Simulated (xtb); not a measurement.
xtb input (GFN1-xTB):

```bash
xtb mol.xyz --gfn 1 --sp --chrg 1 --uhf 0
```
mol.xyz:
```
7

C     -0.02532157     0.79659948     0.00616620
O     -0.00968659    -0.72153609     0.05677689
H     -1.07603513     1.05857315     0.06196596
H      0.88071834    -1.11904627     0.10703011
H      0.51569145     1.10272426     0.89461166
H      0.44963847     1.10891103    -0.91835118
H     -0.54059096    -1.15847037    -0.63646886
```

Output:

```
           -------------------------------------------------
          |                Calculation Setup                |
           -------------------------------------------------

           -------------------------------------------------
          |                 G F N 1 - x T B                 |
           -------------------------------------------------

        Reference                      10.1021/acs.jctc.7b00118
      * Hamiltonian:
        H0-scaling (s, p, d)           1.850000    2.250000    2.000000
        zeta-weighting                 0.000000
      * Dispersion:
        s8                             2.400000
        a1                             0.630000
        a2                             5.000000
        s9                             0.000000
      * Repulsion:
        kExp                           1.500000
        rExp                           1.000000
      * Coulomb:
        alpha                          2.000000
        third order                    atomic
        anisotropic                    false
      * Halogen bond correction:
        rad-scale                      1.300000
        damping                        0.440000

          ...................................................
          :                      SETUP                      :
          :.................................................:
          :  # basis functions                  18          :
          :  # atomic orbitals                  18          :
          :  # shells                           14          :
          :  # electrons                        14          :
          :  # halogen bonds                     0          :
          :  max. iterations                   250          :
          :  Hamiltonian                  GFN1-xTB          :
          :  restarted?                      false          :
          :  GBSA solvation                  false          :
          :  PC potential                    false          :
          :  electronic temp.          300.0000000     K    :
          :  accuracy                    1.0000000          :
          :  -> integral cutoff          0.2500000E+02      :
          :  -> integral neglect         0.1000000E-07      :
          :  -> SCF convergence          0.1000000E-05 Eh   :
          :  -> wf. convergence          0.2000000E-04 e    :
          :  Broyden damping             0.4000000          :
          :  net charge                          1          :
          :  unpaired electrons                  0          :
          ...................................................

 iter      E             dE          RMSdq      gap      omega  full diag
   1     -9.0657176 -0.906572E+01  0.546E+00    9.59       0.0  T
   2     -9.0711392 -0.542163E-02  0.327E+00    9.08       1.0  T
   3     -9.0718257 -0.686500E-03  0.320E-01    8.40       1.0  T
   4     -9.0720436 -0.217873E-03  0.444E-02    8.46       1.0  T
   5     -9.0720511 -0.754110E-05  0.234E-02    8.49       1.6  T
   6     -9.0720520 -0.835597E-06  0.332E-03    8.51      11.4  T
   7     -9.0720520 -0.428165E-07  0.290E-04    8.51     130.2  T
   8     -9.0720520 -0.280080E-09  0.157E-05    8.51    2413.9  T
   9     -9.0720520 -0.241585E-12  0.630E-06    8.51    5995.8  T

   *** convergence criteria satisfied after 9 iterations ***

         #    Occupation            Energy/Eh            Energy/eV
      -------------------------------------------------------------
         1        2.0000           -1.1206952             -30.4957
         2        2.0000           -0.9670592             -26.3150
         3        2.0000           -0.9611175             -26.1533
         4        2.0000           -0.8960205             -24.3820
         5        2.0000           -0.8488288             -23.0978
         6        2.0000           -0.7699047             -20.9502
         7        2.0000           -0.7633293             -20.7712 (HOMO)
         8                         -0.4506037             -12.2616 (LUMO)
         9                         -0.3784486             -10.2981
        10                         -0.3479059              -9.4670
        11                         -0.3050064              -8.2996
        12                         -0.3009072              -8.1881
       ...                                ...                  ...
        18                          0.1591686               4.3312
      -------------------------------------------------------------
                  HL-Gap            0.3127256 Eh            8.5097 eV
             Fermi-level           -0.6069665 Eh          -16.5164 eV

 SCC (total)                   0 d,  0 h,  0 min,  0.004 sec
 SCC setup                      ...        0 min,  0.000 sec (  2.202%)
 Dispersion                     ...        0 min,  0.000 sec (  1.013%)
 classical contributions        ...        0 min,  0.000 sec (  0.415%)
 integral evaluation            ...        0 min,  0.001 sec ( 23.282%)
 iterations                     ...        0 min,  0.001 sec ( 30.004%)
 molecular gradient             ...        0 min,  0.002 sec ( 39.812%)
 printout                       ...        0 min,  0.000 sec (  3.006%)

         :::::::::::::::::::::::::::::::::::::::::::::::::::::
         ::                     SUMMARY                     ::
         :::::::::::::::::::::::::::::::::::::::::::::::::::::
         :: total energy              -8.985877973601 Eh    ::
         :: gradient norm              0.029474304778 Eh/a0 ::
         :: HOMO-LUMO gap              8.509697985956 eV    ::
         ::.................................................::
         :: SCC energy                -9.072052022286 Eh    ::
         :: -> electrostatic           0.149740472620 Eh    ::
         :: repulsion energy           0.087156300746 Eh    ::
         :: dispersion energy         -0.000982252061 Eh    ::
         :: halogen bond corr.         0.000000000000 Eh    ::
         :: add. restraining           0.000000000000 Eh    ::
         :: total charge               1.000000000000 e     ::
         :::::::::::::::::::::::::::::::::::::::::::::::::::::

           -------------------------------------------------
          |                Property Printout                |
           -------------------------------------------------

    * Orbital Energies and Occupations

         #    Occupation            Energy/Eh            Energy/eV
      -------------------------------------------------------------
         1        2.0000           -1.1206952             -30.4957
         2        2.0000           -0.9670592             -26.3150
         3        2.0000           -0.9611175             -26.1533
         4        2.0000           -0.8960205             -24.3820
         5        2.0000           -0.8488288             -23.0978
         6        2.0000           -0.7699047             -20.9502
         7        2.0000           -0.7633293             -20.7712 (HOMO)
         8                         -0.4506037             -12.2616 (LUMO)
         9                         -0.3784486             -10.2981
        10                         -0.3479059              -9.4670
        11                         -0.3050064              -8.2996
        12                         -0.3009072              -8.1881
        13                         -0.2899998              -7.8913
        14                         -0.0066958              -0.1822
        15                          0.0448384               1.2201
        16                          0.0645052               1.7553
        17                          0.0872230               2.3735
        18                          0.1591686               4.3312
      -------------------------------------------------------------
Note: The following floating-point exceptions are signalling: IEEE_DENORMAL
normal termination of xtb
                  HL-Gap            0.3127256 Eh            8.5097 eV
             Fermi-level           -0.6069665 Eh          -16.5164 eV

  Mulliken/CM5 charges         n(s)   n(p)   n(d)
     1C     0.16443  0.02874   1.032  2.804  0.000
     2O    -0.42140 -0.78987   1.685  4.737  0.000
     3H     0.11633  0.17537   0.884  0.000  0.000
     4H     0.46252  0.62670   0.537  0.000  0.000
     5H     0.11633  0.17537   0.884  0.000  0.000
     6H     0.09928  0.15699   0.901  0.000  0.000
     7H     0.46252  0.62670   0.537  0.000  0.000

Wiberg/Mayer (AO) data.
largest (>0.10) Wiberg bond orders for each atom

 ---------------------------------------------------------------------------
     #   Z sym  total        # sym  WBO       # sym  WBO       # sym  WBO
 ---------------------------------------------------------------------------
     1   6 C    3.717 --     6 H    0.984     3 H    0.979     5 H    0.979
                             2 O    0.763
     2   8 O    2.319 --     7 H    0.774     4 H    0.774     1 C    0.763
     3   1 H    0.988 --     1 C    0.979
     4   1 H    0.790 --     2 O    0.774
     5   1 H    0.988 --     1 C    0.979
     6   1 H    0.991 --     1 C    0.984
     7   1 H    0.790 --     2 O    0.774
 ---------------------------------------------------------------------------

Topologies differ in total number of bonds
Writing topology from bond orders to xtbtopo.mol

 dipole moment from electron density (au)
     X       Y       Z
   0.3557  -0.8142  -0.6368  total (Debye):    2.779

           -------------------------------------------------
          | TOTAL ENERGY               -8.985877973601 Eh   |
          | GRADIENT NORM               0.029474304778 Eh/α |
          | HOMO-LUMO GAP               8.509697985956 eV   |
           -------------------------------------------------

------------------------------------------------------------------------
------------------------------------------------------------------------
 total:
 SCF:
```

It need not be the lowest isomer of its formula.
